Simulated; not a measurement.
C₃H₆Cl (charge -1), closed shell: a pair in one relaxed arrangement.

Input (in.yaml):

```yaml
crystal:
  periodic: [false, false, false]
  atoms:
    - {symbol: Cl, position_ang: [2.131392, -0.400659, -2.263267]}
    - {symbol: C, position_ang: [0.368230, 0.364213, 0.780019]}
    - {symbol: C, position_ang: [-0.689872, 0.575956, -0.258264]}
    - {symbol: C, position_ang: [-0.409179, -0.802787, 0.254297]}
    - {symbol: H, position_ang: [1.391904, 0.443752, 0.432041]}
    - {symbol: H, position_ang: [0.170789, 0.700466, 1.793097]}
    - {symbol: H, position_ang: [-0.331455, 0.788166, -1.259217]}
    - {symbol: H, position_ang: [-1.615521, 1.058046, 0.040312]}
    - {symbol: H, position_ang: [-1.141448, -1.269491, 0.905717]}
    - {symbol: H, position_ang: [0.125160, -1.457663, -0.424635]}
basis:
  gaussian: {orbitals: "def2-TZVPPD.json"}
total_charge: -1
hamiltonian: {xc: {name: revPBE}, dispersion: d4}
```

The basis file named in the input lies beside it (Basis Set Exchange, JSON).

Run by:

```bash
dft run in.yaml --threads 4 --pin off --events-out ev --progress --plain --max-ram 9574MiB
```

The run's output:

```
Functional definition: revPBE
  name "revPBE"
  cite "Zhang & Yang, Phys. Rev. Lett. 80, 890 (1998) doi:10.1103/PhysRevLett.80.890"
  cite "Perdew, Burke & Ernzerhof, Phys. Rev. Lett. 77, 3865 (1996) doi:10.1103/PhysRevLett.77.3865"
  parameter kappa = 1.245
  parameter beta = 0.06672455060314922
  exchange = pbe_x(kappa = kappa, mu = beta*pi^2/3)
  correlation = pbe_c(beta = beta)
1200 factors; their error is unknown
mean field evaluation 1: about -15725.9437 eV, gradient 4.6e1 eV
mean field evaluation 2: about -15715.8640 eV, gradient 7.7e1 eV
mean field evaluation 4: about -15731.1991 eV, gradient 2.7e0 eV
mean field evaluation 8: about -15731.2157 eV, gradient 8.1e-2 eV
mean field evaluation 16: about -15731.1699 eV, gradient 3.0e-4 eV
mean field -15731.16990566 eV, -578.1098310629 hartree, gradient 6.8e-5 eV, S^2 0.000000; 0 other end points of the search recorded, 0 dependent functions left out
reference -15731.16996652 eV, -578.1098332997 hartree; 21, 21 occupied and 243, 243 virtual orbitals, 1200 factors
Total energy: -15731.79104006 eV, -578.1326573312 hartree
```

The lines “mean field evaluation” count trial sets of orbitals through the whole run, from several starts and some on an approximate energy, so they need not fall steadily or lie above the final value.

The run took about 2.2 s on 4 CPU threads of an Arm Neoverse V1 (shared host).
